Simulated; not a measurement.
# BPH₂ (triplet): correlated methods under varied settings

Aim: run BPH₂ (triplet) at one geometry under a spread of methods and options, and see what each costs and gives.

Method: the settings change from run to run; program: unnamed code, Gaussian basis.

28 further runs of the same task are left out: 3 for a known fault of the program, 13 that didn't finish, 12 set aside as unsound or not needed.

### 1 What is computed

The geometry is a PBE0/def2-TZVP stationary point (not a proven minimum).

4 atoms, charge 0, spin multiplicity 3.

Atoms are counted from 1 here; the program's logs count them from 0.

Bond lengths: B1–P2 1.888 Å, B1–H3 1.197 Å, B1–H4 1.197 Å. Angles: P2–B1–H3 120.5°, P2–B1–H4 120.5°, H3–B1–H4 119.0°.

### 2 NEVPT4(SD)(6,4)/STO-3G

File in.yaml:

```yaml
crystal:
  periodic: [false, false, false]
  atoms:
    - {symbol: B, position_ang: [0.000000, 0.000000, 1.306995]}
    - {symbol: P, position_ang: [0.000000, 0.000000, -0.580784]}
    - {symbol: H, position_ang: [0.000000, 1.031797, 1.914372]}
    - {symbol: H, position_ang: [0.000000, -1.031797, 1.914372]}
basis:
  gaussian: {orbitals: STO-3G, point_charges: [{charge: -1.00, position_ang: [2.908, -0.002, -0.991]}]}
magnetization: {spin_polarized: false, initial_magnetization: 2}
correlation: {method: fic_nevpt4_sd, electrons: outside_noble_gas, active_space: {window: {electrons: 6, orbitals: 4}, states: [{multiplicity: 3, weights: [0.5, 1, 0.5]}]}}
scf: {lower_state_search: off}
```

Started as:

```console
dft run in.yaml --threads 1 --pin off --events-out ev --progress --plain --max-ram 2393MiB
```

Standard output:

```text
Functional definition: HF
  name "HF"
  cite "Fock, Z. Phys. 61, 126 (1930) doi:10.1007/BF01340294"
  parent pbe
  exchange = exact_x
  correlation = 0
these checks for a lower state are left out or cut short: stability, starts, cluster_reference, orbital_swaps, neighbouring_geometries, increment
257 factors; integrals over basis functions are off by at most 4.2e-8 eV
mean field evaluation 1: about -9860.7477 eV, gradient 1.0e1 eV
mean field evaluation 2: about -9860.7613 eV, gradient 1.0e1 eV
mean field evaluation 4: about -9861.4318 eV, gradient 8.3e-1 eV
mean field evaluation 8: about -9861.4419 eV, gradient 7.0e-3 eV
mean field -9861.44194323 eV, -362.4013070882 hartree, gradient 1.4e-6 eV, S^2 2.000000; 0 other end points of the search recorded, 0 dependent functions left out
reference -9861.44194323 eV, -362.4013070882 hartree; 12, 10 occupied and 4, 6 virtual orbitals, 257 factors
state -9861.34246582 eV, -362.3976513610 hartree
state -9858.26334147 eV, -362.2844956281 hartree
state -9857.03988937 eV, -362.2395345929 hartree
state -9861.34246582 eV, -362.3976513610 hartree; corrected -9863.28880575 eV, -362.4691780339 hartree
state -9858.26334147 eV, -362.2844956281 hartree; corrected -9860.90850083 eV, -362.3817034416 hartree
state -9857.03988937 eV, -362.2395345929 hartree; corrected -9859.10551503 eV, -362.3154449356 hartree
Total energy: -9861.05283061 eV, -362.3870074632 hartree
Checks for a lower state left out: stability, starts, cluster_reference, orbital_swaps, neighbouring_geometries, increment
```

Run time: 2.1 s. Hardware: 1 thread of Intel Xeon at 2.50GHz, shared host.

From the report: 16 determinants; active occupations (of the averaged states) 2.00, 1.50, 1.25, 1.25.

### 3 HF/STO-3G

File in.yaml:

```yaml
crystal:
  periodic: [false, false, false]
  atoms:
    - {symbol: B, position_ang: [0.000000, 0.000000, 1.306995]}
    - {symbol: P, position_ang: [0.000000, 0.000000, -0.580784]}
    - {symbol: H, position_ang: [0.000000, 1.031797, 1.914372]}
    - {symbol: H, position_ang: [0.000000, -1.031797, 1.914372]}
basis:
  gaussian: {orbitals: STO-3G}
magnetization: {spin_polarized: false, initial_magnetization: 2}
hamiltonian: {xc: hf}
output: {orbitals: {seedname: orbitals}}
```

The command is unchanged.

Standard output:

```text
Functional definition: HF
  name "HF"
  cite "Fock, Z. Phys. 61, 126 (1930) doi:10.1007/BF01340294"
  parent pbe
  exchange = exact_x
  correlation = 0
184 factors; integrals over basis functions are off by at most 3.2e-5 eV
mean field evaluation 1: about -9860.3905 eV, gradient 1.1e1 eV
mean field evaluation 2: about -9860.4029 eV, gradient 1.1e1 eV
mean field evaluation 4: about -9861.0983 eV, gradient 1.1e0 eV
mean field evaluation 8: about -9861.1053 eV, gradient 2.5e-5 eV
mean field -9861.10532378 eV, -362.3889365517 hartree, gradient 5.5e-5 eV, S^2 2.000000; 0 other end points of the search recorded, 0 dependent functions left out
reference -9861.10532378 eV, -362.3889365517 hartree; 12, 10 occupied and 4, 6 virtual orbitals, 184 factors
Total energy: -9861.10532378 eV, -362.3889365517 hartree
```

It took 0.65 s on 1 thread of Intel Xeon at 2.50GHz, shared host.

### 4 CCSD(T) on UHF/cc-pVDZ

in.yaml: that of step 3 with these lines changed.

```diff
@@ -8,5 +8,6 @@
 basis:
-  gaussian: {orbitals: STO-3G}
-magnetization: {spin_polarized: false, initial_magnetization: 2}
-hamiltonian: {xc: hf}
-output: {orbitals: {seedname: orbitals}}
+  gaussian: {orbitals: cc-pVDZ}
+magnetization: {spin_polarized: true, initial_magnetization: 2}
+correlation: {method: ccsd_t, electrons: valence}
+accuracy: high
+scf: {omitted_lower_state_checks: [cluster_reference]}
```

Same command.

Standard output:

```text
Functional definition: HF
  name "HF"
  cite "Fock, Z. Phys. 61, 126 (1930) doi:10.1007/BF01340294"
  parent pbe
  exchange = exact_x
  correlation = 0
these checks for a lower state are left out or cut short: cluster_reference
893 factors; integrals over basis functions are off by at most 3.4e-9 eV
mean field evaluation 1: about -9972.9481 eV, gradient 8.5e0 eV
mean field evaluation 2: about -9972.9788 eV, gradient 8.6e0 eV
mean field evaluation 4: about -9973.9645 eV, gradient 9.8e-1 eV
mean field evaluation 8: about -9973.9906 eV, gradient 2.1e-3 eV
mean field evaluation 16: about -9973.9907 eV, gradient 3.4e-8 eV
mean field -9973.99065014 eV, -366.5373957791 hartree, gradient 3.4e-8 eV, S^2 2.017595; 0 other end points of the search recorded, 0 dependent functions left out
6 core orbitals not correlated: weight in the atoms' cores, before any rotation towards them, 1.000 or more for the frozen orbitals, at most 0.000 for the correlated occupied ones
reference -9973.99065014 eV, -366.5373957791 hartree; 6, 4 occupied and 30, 32 virtual orbitals, 893 factors
second order -4.29289410 eV of doubles, -0.00000000 eV of singles
cycle   1  -5.01081076 eV  change   -7.2e-1 eV  update   6.6e-2
cycle   2  -5.27004161 eV  change   -2.6e-1 eV  update   2.5e-2
cycle   3  -5.28959510 eV  change   -2.0e-2 eV  update   9.6e-3
cycle   4  -5.28717090 eV  change    2.4e-3 eV  update   4.3e-3
cycle   5  -5.28734727 eV  change   -1.8e-4 eV  update   1.9e-3
cycle   6  -5.28742608 eV  change   -7.9e-5 eV  update   4.9e-4
cycle   7  -5.28749161 eV  change   -6.6e-5 eV  update   1.5e-4
cycle   8  -5.28751589 eV  change   -2.4e-5 eV  update   5.3e-5
cycle   9  -5.28749418 eV  change    2.2e-5 eV  update   1.5e-5
cycle  10  -5.28749923 eV  change   -5.0e-6 eV  update   5.2e-6
cycle  11  -5.28749991 eV  change   -6.8e-7 eV  update   2.0e-6
cycle  12  -5.28750019 eV  change   -2.8e-7 eV  update   7.9e-7
cycle  13  -5.28749941 eV  change    7.8e-7 eV  update   2.7e-7
cycle  14  -5.28749930 eV  change    1.2e-7 eV  update   7.4e-8
cycle  15  -5.28749927 eV  change    2.4e-8 eV  update   3.5e-8
cycle  16  -5.28749927 eV  change    2.9e-9 eV  update   2.3e-8
cycle  17  -5.28749922 eV  change    5.0e-8 eV  update   7.0e-8
cycle  18  -5.28749922 eV  change    2.8e-9 eV  update   2.4e-8
cycle  19  -5.28749922 eV  change   -1.8e-9 eV  update   7.8e-9
cycle  20  -5.28749922 eV  change   -4.0e-9 eV  update   3.4e-9
cycle  21  -5.28749922 eV  change   -1.9e-9 eV  update   1.1e-9
cycle  22  -5.28749922 eV  change  -2.2e-10 eV  update  3.0e-10
perturbative correction -0.13306436 eV, -0.0048900250 hartree
Total energy: -9979.41121373 eV, -366.7365978166 hartree
Checks for a lower state left out: cluster_reference
```

It took 9.6 s on 1 thread of Intel Xeon at 2.50GHz, shared host.

From the report: ⟨S²⟩ of the determinant 2.018 (pure triplet: 2.00); correlation -5.4206 eV; T1 0.019; largest double amplitude 0.04.

### 5 CCSD on ROHF/def2-mTZVP

File in.yaml:

```yaml
crystal:
  periodic: [false, false, false]
  atoms:
    - {symbol: B, position_ang: [0.000000, 0.000000, 1.306995]}
    - {symbol: P, position_ang: [0.000000, 0.000000, -0.580784]}
    - {symbol: H, position_ang: [0.000000, 1.031797, 1.914372]}
    - {symbol: H, position_ang: [0.000000, -1.031797, 1.914372]}
basis:
  gaussian: {orbitals: def2-mTZVP}
magnetization: {spin_polarized: false, initial_magnetization: 2}
correlation: {method: ccsd, electrons: outside_noble_gas}
```

Launched as before.

Standard output:

```text
Functional definition: HF
  name "HF"
  cite "Fock, Z. Phys. 61, 126 (1930) doi:10.1007/BF01340294"
  parent pbe
  exchange = exact_x
  correlation = 0
421 factors; integrals over basis functions are off by at most 1.4e-3 eV
mean field evaluation 1: about -9972.8612 eV, gradient 1.2e1 eV
mean field evaluation 2: about -9972.8635 eV, gradient 1.2e1 eV
mean field evaluation 4: about -9973.9438 eV, gradient 1.3e0 eV
mean field evaluation 8: about -9973.9609 eV, gradient 1.5e-4 eV
mean field evaluation 16: about -9973.9603 eV, gradient 7.9e-2 eV
mean field evaluation 32: about -9964.8317 eV, gradient 3.8e0 eV
mean field evaluation 64: about -9971.9716 eV, gradient 1.6e-2 eV
mean field -9973.96087832 eV, -366.5363016849 hartree, gradient 2.2e-6 eV, S^2 2.000000; 2 other end points of the search recorded, 0 dependent functions left out
determinant -9973.96087832 eV, -366.5363016849 hartree, with singles and doubles -9978.86385910 eV, -366.7164829051 hartree
determinant -9971.97161530 eV, -366.4631976171 hartree, with singles and doubles -9977.23170050 eV, -366.6565021827 hartree
determinant -9970.80375159 eV, -366.4202794173 hartree, with singles and doubles -9975.80652701 eV, -366.6041280231 hartree
6 core orbitals not correlated: weight in the atoms' cores, before any rotation towards them, 1.000 or more for the frozen orbitals, at most 0.000 for the correlated occupied ones
reference -9973.96087832 eV, -366.5363016849 hartree; 6, 4 occupied and 35, 37 virtual orbitals, 421 factors
second order -3.98478481 eV of doubles, -0.08436432 eV of singles
cycle   1  -4.89246681 eV  change   -1.1e-1 eV  update   1.8e-2
cycle   2  -4.90348709 eV  change   -1.1e-2 eV  update   5.7e-3
cycle   3  -4.90589018 eV  change   -2.4e-3 eV  update   2.1e-3
cycle   4  -4.90608309 eV  change   -1.9e-4 eV  update   8.0e-4
cycle   5  -4.90621431 eV  change   -1.3e-4 eV  update   3.6e-4
cycle   6  -4.90640676 eV  change   -1.9e-4 eV  update   1.0e-4
cycle   7  -4.90645683 eV  change   -5.0e-5 eV  update   3.0e-5
cycle   8  -4.90645765 eV  change   -8.2e-7 eV  update   1.0e-5
Total energy: -9978.86733597 eV, -366.7166106778 hartree
```

It took 8.5 s on 1 thread of Intel Xeon at 2.50GHz, shared host.

From the report: correlation -4.9065 eV; T1 0.022; largest double amplitude 0.04.

[end of part 1 of 2]
